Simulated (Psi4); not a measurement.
# M06-2X/def2-SVP run of C3H3NO (oxazole)

Aim: the vertical ionisation energy of C3H3NO (oxazole) at M06-2X/def2-SVP, from 2 runs. The job is set up through a Python script.

The calculation is run with Psi4 1.11.

**What was measured.**

From NIST CCCBDB, for the gas: dipole moment 1.5 D.

The runs below are set against these values where they give the same quantity.

### Step 1. The system as given

C3H3NO: 8 atoms, total charge 0, spin state singlet. SMILES: `c1cocn1`. The coordinates come from a PBE0-D4/def2-TZVP relaxation.

Bond lengths: C1–C2 1.348 Å, C2–O3 1.358 Å, O3–C4 1.344 Å, C1–N5 1.382 Å, C4–N5 1.285 Å, C1–H6 1.078 Å, C2–H7 1.076 Å, C4–H8 1.079 Å. Some angles: C1–C2–O3 107.9°, C2–C1–N5 109.0°, C2–O3–C4 104.3°, O3–C4–N5 114.7°, C1–N5–C4 104.2°, C1–C2–H7 135.2°, O3–C2–H7 117.0°, C2–C1–H6 129.0°, N5–C1–H6 122.1°, O3–C4–H8 116.9°.

### Step 2. The energy at M06-2X/def2-SVP

job.py

```python
import psi4

psi4.set_memory('1600 MB')
psi4.set_num_threads(1)
psi4.core.set_output_file('c3h3no.out', False)

geom = psi4.geometry("""
0 1
C
C 1 1.348382
O 2 1.358488 1 107.85185
C 3 1.344366 2 104.34778 1 0.01471
N 4 1.285433 3 114.6709 2 -0.01483
H 1 1.077897 2 128.97314 3 179.98825
H 2 1.076073 1 135.15173 6 0.00451
H 4 1.078849 5 128.40428 1 -179.99905
symmetry c1
no_reorient
no_com
""")

psi4.set_options({
    'basis': 'def2-SVP',
    'puream': True,
    'e_convergence': 1e-09,
    'd_convergence': 1e-08,
    'scf_type': 'pk',
    'dft_radial_points': 99,
    'dft_spherical_points': 590,
})

e_tot, wfn = psi4.energy("m06-2x", molecule=geom, return_wfn=True)
psi4.oeprop(wfn, "MAYER_INDICES", "QUADRUPOLE", "DIPOLE")
print(f'total energy {e_tot:.8f} hartree = {e_tot * 27.211386:.5f} eV')
```

Command:

```
$ python job.py
```

c3h3no.out:

```text
[...]
  Running in c1 symmetry.
[...]
  Nuclear repulsion =  164.211451234742697
[...]
  Multiplicity = 1
[...]
  Nalpha       = 18
  Nbeta        = 18
[...]
    Number of basis functions: 85
[...]
   @RKS iter   1:  -245.66715160899253   -1.66773e-02   5.66350e-03 ADIIS/DIIS
[...]
   @RKS iter  13:  -245.78855389587696   -5.68434e-14   3.94714e-09 DIIS
[...]
    Orbital Energies [Eh]
    ---------------------
    Doubly Occupied:
       1A    -19.719084     2A    -14.759698     3A    -10.642640
       4A    -10.615915     5A    -10.582764     6A     -1.260617
       7A     -1.026029     8A     -0.865291     9A     -0.715652
      10A     -0.681554    11A     -0.636451    12A     -0.567118
      13A     -0.532513    14A     -0.497338    15A     -0.478724
      16A     -0.393899    17A     -0.364147    18A     -0.313632
[...]
  @RKS Final Energy:  -245.78855389587696
   => Energetics <=
    Nuclear Repulsion Energy =            164.2114512347426967
    One-Electron Energy =                -657.6860206902052823
    Two-Electron Energy =                 263.4897457938971570
    DFT Exchange-Correlation Energy =     -15.8037302343115673
    Empirical Dispersion Energy =           0.0000000000000000
    VV10 Nonlocal Energy =                  0.0000000000000000
    Total Energy =                       -245.7885538958769871
[...]
 Multipole Moments:
 ------------------------------------------------------------------------------------
     Multipole            Electronic (a.u.)      Nuclear  (a.u.)        Total (a.u.)
 ------------------------------------------------------------------------------------
 L = 1.  Multiply by 2.5417464519 to convert [e a0] to [Debye]
 Dipole X            :          0.0001264           -0.0001703           -0.0000438
 Dipole Y            :         -0.9487301            1.2375500            0.2888199
 Dipole Z            :          0.4483828            0.0845883            0.5329711
 Magnitude           :                                                    0.6061973
 L = 2.  Multiply by 1.3450342976 to convert [e a0^2] to [Debye ang]
 Quadrupole XX       :        -22.0503735            0.0000037          -22.0503698
 Quadrupole XY       :          0.0155690           -0.0166535           -0.0010846
[...]
```

Standard output:

```text
total energy -245.78855390 hartree = -6688.24721 eV
```

It took 23 s on 1 thread of AMD EPYC 9R45 (Zen 5), shared host; peak memory 0.92 GiB.

### Step 3. The doublet cation: energy and forces at UM06-2X/def2-SVP

c3h3no.xyz

```xyz
8
C3H3NO
C     -0.061900     0.929600     0.395600
C      1.003400     0.196300     0.014100
O      0.543600    -0.991000    -0.459600
C     -0.792200    -0.904500    -0.335200
N     -1.214100     0.202900     0.162800
H     -0.086300     1.920900     0.818200
H      2.069100     0.345200     0.007300
H     -1.369200    -1.756600    -0.659100
```

job.py

```python
import psi4

psi4.set_memory('1600 MB')
psi4.set_num_threads(1)
psi4.core.set_output_file('output.dat', False)

with open('c3h3no.xyz') as f:
    atoms = ''.join(f.readlines()[2:])
mol = psi4.geometry('1 2\n' + atoms + 'symmetry c1\nno_reorient\nno_com')

psi4.set_options({
    'reference': 'uks',
    'puream': True,
    'e_convergence': 1e-09,
    'd_convergence': 1e-08,
    'scf_type': 'pk',
    'dft_radial_points': 99,
    'dft_spherical_points': 590,
    'maxiter': 200,
})

E, wfn = psi4.gradient("m06-2x/def2-SVP", return_wfn=True)
psi4.oeprop(wfn, "DIPOLE", "LOWDIN_CHARGES", "MULLIKEN_CHARGES")
print('gradient / Eh bohr^-1')
print(E.np.round(6))
print(f'energy = {wfn.energy():.10f} Eh')
```

Command:

```
$ python job.py
```

output.dat, cut to the lines that bear on the results:

```text
[...]
  Running in c1 symmetry.
[...]
  Nuclear repulsion =  164.211462562789649
[...]
  Multiplicity = 2
[...]
  Nalpha       = 18
  Nbeta        = 17
[...]
    Number of basis functions: 85
[...]
   @UKS iter   1:  -245.35616435795077    2.94311e-01   4.37577e-03 ADIIS/DIIS
[...]
   @UKS iter  17:  -245.42351789783964    2.84217e-14   8.57242e-09 DIIS
[...]
   @S^2 Observed:                7.599063280E-01
[...]
  @UKS Final Energy:  -245.42351789783964
   => Energetics <=
    Nuclear Repulsion Energy =            164.2114625627896487
    One-Electron Energy =                -647.7149769190629058
    Two-Electron Energy =                 253.7096440383328968
    DFT Exchange-Correlation Energy =     -15.6296475798992667
    Empirical Dispersion Energy =           0.0000000000000000
    VV10 Nonlocal Energy =                  0.0000000000000000
    Total Energy =                       -245.4235178978396448
[...]
  -Total Gradient:
     Atom            X                  Y                   Z
    ------   -----------------  -----------------  -----------------
       1        0.096717299564    -0.016465023518    -0.013342517992
       2       -0.042570725711     0.072232496907     0.033437100000
       3       -0.019107925024    -0.020879537497    -0.007574919416
       4       -0.010212676285     0.019227873309     0.008810637268
       5       -0.019540101498    -0.050085928521    -0.019975721993
       6       -0.000072515392    -0.009466297757    -0.004013520154
       7       -0.011450827675    -0.002997145683    -0.000515332838
       8        0.006221281145     0.008441041259     0.003178514810
[...]
 Multipole Moments:
 ------------------------------------------------------------------------------------
     Multipole            Electronic (a.u.)      Nuclear  (a.u.)        Total (a.u.)
[...]
  Mulliken Charges: (a.u.)
   Center  Symbol    Alpha    Beta     Spin     Total
       1     C     3.06036  2.79080  0.26956  0.14884
       2     C     3.10793  2.57646  0.53148  0.31561
       3     O     4.06725  4.12998 -0.06273 -0.19723
       4     C     2.99225  2.64753  0.34472  0.36022
       5     N     3.54681  3.58143 -0.03462 -0.12824
       6     H     0.41212  0.42475 -0.01263  0.16313
       7     H     0.40349  0.42425 -0.02076  0.17226
       8     H     0.40978  0.42481 -0.01503  0.16541
   Total alpha = 18.00000, Total beta = 17.00000, Total charge =  1.00000
[...]
```

On the terminal:

```text
gradient / Eh bohr^-1
[[ 9.6717e-02 -1.6465e-02 -1.3343e-02]
 [-4.2571e-02  7.2232e-02  3.3437e-02]
 [-1.9108e-02 -2.0880e-02 -7.5750e-03]
 [-1.0213e-02  1.9228e-02  8.8110e-03]
 [-1.9540e-02 -5.0086e-02 -1.9976e-02]
 [-7.3000e-05 -9.4660e-03 -4.0140e-03]
 [-1.1451e-02 -2.9970e-03 -5.1500e-04]
 [ 6.2210e-03  8.4410e-03  3.1790e-03]]
energy = -245.4235178978 Eh
```

Wall time 54 s (1 thread of AMD EPYC 9R45 (Zen 5), shared host); peak memory 0.93 GiB.

### Step 4. Results

At M06-2X/def2-SVP:

```
                                          quantity          value
                      singlet C3H3NO: total energy  -245.78855 Eh
                     singlet C3H3NO: dipole moment         1.54 D
                       singlet C3H3NO: HOMO energy       -8.53 eV
                       singlet C3H3NO: LUMO energy        1.06 eV
                     singlet C3H3NO: HOMO–LUMO gap        9.60 eV
                      doublet cation: total energy  -245.42352 Eh
doublet cation: HOMO energy (highest over α and β)      -16.80 eV
 doublet cation: LUMO energy (lowest over α and β)      -11.14 eV
                              doublet cation: ⟨S²⟩          0.760
          doublet cation: largest force on an atom     5.091 eV/Å
vertical ionisation energy (to the doublet cation)       9.933 eV
```

The vertical ionisation energy comes to 9.93 eV (958 kJ/mol). The negative HOMO energy of the first species, 8.53 eV, lies 1.40 eV below that difference. At M06-2X/def2-SVP: Experiment gives 1.50 D for the dipole moment (NIST CCCBDB), so the computed value is 0.04 D (2.7 %) too high. Mulliken charges (doublet cation) run from -0.20 on O3 to +0.36 on C4; they depend strongly on the basis.
